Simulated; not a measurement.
# C₄H₆O₃: one molecule under many settings, part 2 of 2

Gaussian basis; the settings change from run to run. Earlier steps stand in the parts before.

## (7) PBE-QIDH/def2-TZVPP

This run has finite nuclei, a point charge of 1.00 e beside it, high accuracy, the search for lower states set to off.

Contents of in.yaml:

```yaml
crystal:
  periodic: [false, false, false]
  atoms:
    - {symbol: C, position_ang: [0.212710, -1.649409, 0.202246]}
    - {symbol: C, position_ang: [0.394321, -0.164473, 0.349980]}
    - {symbol: C, position_ang: [0.347473, 0.628133, -0.950374]}
    - {symbol: O, position_ang: [-0.353615, 1.809812, -0.593493]}
    - {symbol: C, position_ang: [-1.028164, 1.598625, 0.556913]}
    - {symbol: O, position_ang: [-1.803796, 2.357662, 1.032394]}
    - {symbol: O, position_ang: [-0.693989, 0.404382, 1.083566]}
    - {symbol: H, position_ang: [1.038050, -2.069205, -0.378123]}
    - {symbol: H, position_ang: [0.200172, -2.136594, 1.177781]}
    - {symbol: H, position_ang: [-0.724469, -1.871444, -0.312080]}
    - {symbol: H, position_ang: [1.312394, 0.058080, 0.905240]}
    - {symbol: H, position_ang: [-0.212490, 0.100229, -1.729241]}
    - {symbol: H, position_ang: [1.331904, 0.899503, -1.330010]}
basis:
  gaussian: {orbitals: def2-TZVPP, nuclear_model: gaussian, point_charges: [{charge: 1.00, position_ang: [4.649, -0.583, -0.661]}]}
hamiltonian: {xc: {name: PBE-QIDH}}
accuracy: high
scf: {lower_state_search: off}
output: {forces: true}
```

Command:

```bash
dft run in.yaml --threads 2 --pin off --events-out ev --progress --plain --max-ram 32768MiB --backend cuda --devices 0, --max-vram 18GiB
```

The log of the run, shortened:

```text
Functional definition: PBE-QIDH
  name "PBE-QIDH"
  cite "Brémond, Sancho-García, Pérez-Jiménez & Adamo, J. Chem. Phys. 141, 031101 (2014) doi:10.1063/1.4890314"
  cite "Perdew, Burke & Ernzerhof, Phys. Rev. Lett. 77, 3865 (1996) doi:10.1103/PhysRevLett.77.3865"
[...]
5425 factors; integrals over basis functions are off by at most 4.4e-8 eV
[...]
mean field -10364.44208042 eV, -380.8862211842 hartree, gradient 7.6e-8 eV, S^2 0.000000; 0 other end points of the search recorded, 0 dependent functions left out
7 core orbitals not correlated: weight in the atoms' cores, before any rotation towards them, 1.000 or more for the frozen orbitals, at most 0.000 for the correlated occupied ones
reference -10364.44208165 eV, -380.8862212294 hartree; 20, 20 occupied and 274, 274 virtual orbitals, 5425 factors
second order -41.13689590 eV of doubles, -0.00000000 eV of singles
[...]
Atom 4 at    -1.028164     1.598625     0.556913 Å, force    -0.536172     0.514321     0.292667 eV/Å
Atom 5 at    -1.803796     2.357662     1.032394 Å, force     0.515223    -0.484170    -0.299678 eV/Å
Atom 6 at    -0.693989     0.404382     1.083566 Å, force     0.469856    -0.280375    -0.266730 eV/Å
Atom 7 at     1.038050    -2.069205    -0.378123 Å, force    -0.120247     0.000883     0.017798 eV/Å
Atom 8 at     0.200172    -2.136594     1.177781 Å, force    -0.012068     0.084023    -0.171888 eV/Å
Atom 9 at    -0.724469    -1.871444    -0.312080 Å, force     0.207668     0.036861     0.087341 eV/Å
Atom 10 at     1.312394     0.058080     0.905240 Å, force    -0.102487     0.020286     0.013336 eV/Å
Atom 11 at    -0.212490     0.100229    -1.729241 Å, force     0.140902     0.101028     0.154518 eV/Å
Atom 12 at     1.331904     0.899503    -1.330010 Å, force    -0.130553     0.044846     0.000619 eV/Å
Dipole moment:     0.430256    -0.727674    -0.366021 e Å
Checks for a lower state left out: starts, cluster_reference, orbital_swaps, neighbouring_geometries, increment
```

It took 19 s on 1 × H100 (card shared with other runs) with 2 threads of AMD EPYC 7R13, shared host; peak host memory 3.3 GiB.

Largest force 0.799 eV/Å, dipole 4.42 D.

## (8) B3LYP/def2-mTZVPP

Edit in.yaml of step 7 so:

```diff
@@ -17,6 +17,4 @@
 basis:
-  gaussian: {orbitals: def2-TZVPP, nuclear_model: gaussian, point_charges: [{charge: 1.00, position_ang: [4.649, -0.583, -0.661]}]}
-hamiltonian: {xc: {name: PBE-QIDH}}
-accuracy: high
-scf: {lower_state_search: off}
+  gaussian: {orbitals: def2-mTZVPP}
+hamiltonian: {xc: {name: B3LYP}}
 output: {forces: true}
```

Command:

```bash
dft run in.yaml --threads 2 --pin off --events-out ev --progress --plain --max-ram 32768MiB --backend cpu
```

The log of the run, shortened:

```text
Functional definition: B3LYP
  name "B3LYP"
  cite "Stephens, Devlin, Chabalowski & Frisch, J. Phys. Chem. 98, 11623 (1994) doi:10.1021/j100096a001"
  cite "Becke, Phys. Rev. A 38, 3098 (1988) doi:10.1103/PhysRevA.38.3098"
  cite "Lee, Yang & Parr, Phys. Rev. B 37, 785 (1988) doi:10.1103/PhysRevB.37.785"
  cite "Vosko, Wilk & Nusair, Can. J. Phys. 58, 1200 (1980) doi:10.1139/p80-159"
[...]
1537 factors; their error is unknown
[...]
mean field -10391.00219439 eV, -381.8622873697 hartree, gradient 6.2e-5 eV, S^2 0.000000; 0 other end points of the search recorded, 0 dependent functions left out
[...]
reference -10391.00244888 eV, -381.8622967220 hartree; 27, 27 occupied and 151, 151 virtual orbitals, 1537 factors
Total energy: -10391.00244888 eV, -381.8622967220 hartree
Atom 0 at     0.212710    -1.649409     0.202246 Å, force    -0.023217    -0.235956    -0.017194 eV/Å
[...]
Atom 3 at    -0.353615     1.809812    -0.593493 Å, force     0.007113     0.420069    -0.279831 eV/Å
Atom 4 at    -1.028164     1.598625     0.556913 Å, force    -0.163136     0.152056     0.104659 eV/Å
Atom 5 at    -1.803796     2.357662     1.032394 Å, force    -0.345973     0.341024     0.211378 eV/Å
Atom 6 at    -0.693989     0.404382     1.083566 Å, force    -0.207428    -0.202226     0.397473 eV/Å
Atom 7 at     1.038050    -2.069205    -0.378123 Å, force     0.010408    -0.022967    -0.007756 eV/Å
Atom 8 at     0.200172    -2.136594     1.177781 Å, force    -0.004661    -0.015545     0.007684 eV/Å
Atom 9 at    -0.724469    -1.871444    -0.312080 Å, force    -0.006117    -0.022641     0.001813 eV/Å
Atom 10 at     1.312394     0.058080     0.905240 Å, force    -0.003440    -0.001635     0.002519 eV/Å
Atom 11 at    -0.212490     0.100229    -1.729241 Å, force     0.005175     0.013384    -0.014936 eV/Å
Atom 12 at     1.331904     0.899503    -1.330010 Å, force     0.004310     0.001287    -0.010189 eV/Å
Dipole moment:     0.746576    -0.804577    -0.435700 e Å
```

Wall time 6 s (2 threads of AMD EPYC 7R13, shared host); peak memory 0.48 GiB.

Largest force 0.561 eV/Å, dipole 5.67 D.

## (9) wB97X-V/cc-pVTZ

Options: multiplicity 3.

Edit in.yaml of step 8 so:

```diff
@@ -17,4 +17,4 @@
 basis:
-  gaussian: {orbitals: def2-mTZVPP}
-hamiltonian: {xc: {name: B3LYP}}
-output: {forces: true}
+  gaussian: {orbitals: cc-pVTZ}
+magnetization: {spin_polarized: true, initial_magnetization: 2}
+hamiltonian: {xc: {name: wB97X-V}}
```

Command:

```bash
dft run in.yaml --threads 2 --pin off --events-out ev --progress --plain --max-ram 32768MiB --backend cuda --devices 0, --max-vram 18GiB
```

The log of the run, shortened:

```text
Functional definition: wB97X-V
  name "wB97X-V"
  cite "Mardirossian & Head-Gordon, Phys. Chem. Chem. Phys. 16, 9904 (2014) doi:10.1039/C3CP54374A"
  cite "Becke, J. Chem. Phys. 107, 8554 (1997) doi:10.1063/1.475007"
  cite "Vydrov & Van Voorhis, J. Chem. Phys. 133, 244103 (2010) doi:10.1063/1.3521275"
[...]
      + integral(e_c_pw_opposite_spin*poly(b97_u_opposite, cos0, cos1)) + vv10(b, c)
1517 factors; their error is unknown
363 factors; integrals over basis functions are off by at most 8.0e-6 eV
[...]
mean field -10381.08020796 eV, -381.4976610937 hartree, gradient 2.8e-6 eV, S^2 2.005790; 4 other end points of the search recorded, 0 dependent functions left out
reference -10381.08020646 eV, -381.4976610384 hartree; 28, 26 occupied and 266, 268 virtual orbitals, 1517 factors
Total energy: -10381.08020646 eV, -381.4976610384 hartree
```

Run time: 15 s. Hardware: 1 × H100 (card shared with other runs) with 2 threads of AMD EPYC 7R13, shared host; peak host memory 1 GiB.

⟨S²⟩ 2.006.

## (10) rPW86-PBE/cc-pVTZ-DK

This run has charge +1, multiplicity 2, atoms shaken by 0.08 Å.

Contents of in.yaml:

```yaml
crystal:
  periodic: [false, false, false]
  atoms:
    - {symbol: C, position_ang: [0.402923, -1.711233, 0.257429]}
    - {symbol: C, position_ang: [0.340158, -0.255166, 0.310883]}
    - {symbol: C, position_ang: [0.371347, 0.486254, -1.002490]}
    - {symbol: O, position_ang: [-0.465298, 1.871582, -0.468341]}
    - {symbol: C, position_ang: [-0.984875, 1.564264, 0.450569]}
    - {symbol: O, position_ang: [-1.989047, 2.430500, 0.903302]}
    - {symbol: O, position_ang: [-0.873723, 0.383499, 1.016179]}
    - {symbol: H, position_ang: [1.145881, -2.138830, -0.339680]}
    - {symbol: H, position_ang: [0.291678, -2.045246, 1.235347]}
    - {symbol: H, position_ang: [-0.700060, -1.808331, -0.330245]}
    - {symbol: H, position_ang: [1.398589, 0.056157, 0.843107]}
    - {symbol: H, position_ang: [-0.273973, 0.232406, -1.678166]}
    - {symbol: H, position_ang: [1.362324, 0.948502, -1.216743]}
basis:
  gaussian: {orbitals: cc-pVTZ-DK}
total_charge: 1
magnetization: {spin_polarized: true, initial_magnetization: 1}
hamiltonian: {xc: {name: rPW86-PBE}}
```

The command is unchanged.

The log of the run:

```text
Functional definition: rPW86-PBE
  name "rPW86-PBE"
  cite "Murray, Lee & Langreth, J. Chem. Theory Comput. 5, 2754 (2009) doi:10.1021/ct900365q"
  cite "Perdew, Burke & Ernzerhof, Phys. Rev. Lett. 77, 3865 (1996) doi:10.1103/PhysRevLett.77.3865"
  parent pbe
  exchange = rpw86_x
  correlation = pbe_c
1521 factors; their error is unknown
mean field evaluation 1: about -10386.4767 eV, gradient 6.9e1 eV
mean field evaluation 2: about -10347.7481 eV, gradient 1.1e2 eV
mean field evaluation 4: about -10403.6333 eV, gradient 1.3e1 eV
mean field evaluation 8: about -10404.3753 eV, gradient 3.6e-1 eV
mean field evaluation 16: about -10404.3286 eV, gradient 7.5e-3 eV
mean field evaluation 32: about -10396.2316 eV, gradient 3.3e1 eV
mean field -10404.32855163 eV, -382.3520219653 hartree, gradient 1.6e-5 eV, S^2 0.752471; 6 other end points of the search recorded, 0 dependent functions left out
reference -10404.32864974 eV, -382.3520255706 hartree; 27, 26 occupied and 267, 268 virtual orbitals, 1521 factors
Total energy: -10404.32864974 eV, -382.3520255706 hartree
Relativity: scalar
```

It took 14 s on 1 × H100 (card shared with other runs) with 2 threads of AMD EPYC 7R13, shared host; peak host memory 0.97 GiB.

⟨S²⟩ 0.752.

## (11) All runs side by side

| level | charge | multiplicity | geometry | functions | energy (eV) | time |
| --- | --- | --- | --- | --- | --- | --- |
| CCSD(T)/def2-TZVP | 0 | 1 | shaken | 253 | -10362.771 | 16 s |
| SPW92/cc-pVTZ | 0 | 1 | relaxed | 294 | -10308.810 | 7 s |
| wB97X-V/aug-cc-pVDZ | 0 | 3 | relaxed | 215 | -10378.848 | 2 min |
| HSE06/6-31++G** | -1 | 2 | scaled | 169 | -10371.577 | 25 s |
| r2SCANh/6-31G | 0 | 1 | relaxed | 75 | -10377.060 | 9 s |
| PBE-QIDH/def2-TZVPP | 0 | 1 | relaxed, point charge | 301 | -10378.154 | 19 s |
| B3LYP/def2-mTZVPP | 0 | 1 | relaxed | 178 | -10391.002 | 6 s |
| wB97X-V/cc-pVTZ | 0 | 3 | relaxed | 294 | -10381.080 | 15 s |
| rPW86-PBE/cc-pVTZ-DK | 1 | 2 | shaken | 294 | -10404.329 | 14 s |

## (12) Outcome

The summary covers parts 1 to 2.

| quantity | value |
| --- | --- |
| runs | 9 |
| quickest | B3LYP/def2-mTZVPP, 6 s |
| slowest | wB97X-V/aug-cc-pVDZ, 2 min |
| spread of total energies, same state and geometry | 82.2 eV |
| dipole, same state and geometry | 5.41 to 5.67 D |

What this shows: wB97X-V/aug-cc-pVDZ took 20 times as long as B3LYP/def2-mTZVPP. The jobs differ in tasks and options as well as level. Total energies at one charge and spin differ by 82 eV between levels, so only differences within one level mean anything. At the PBE0-D4/def2-TZVP geometry and in the same state, runs without warnings or point charges leave forces up to 0.59 eV/Å (SPW92/cc-pVTZ).
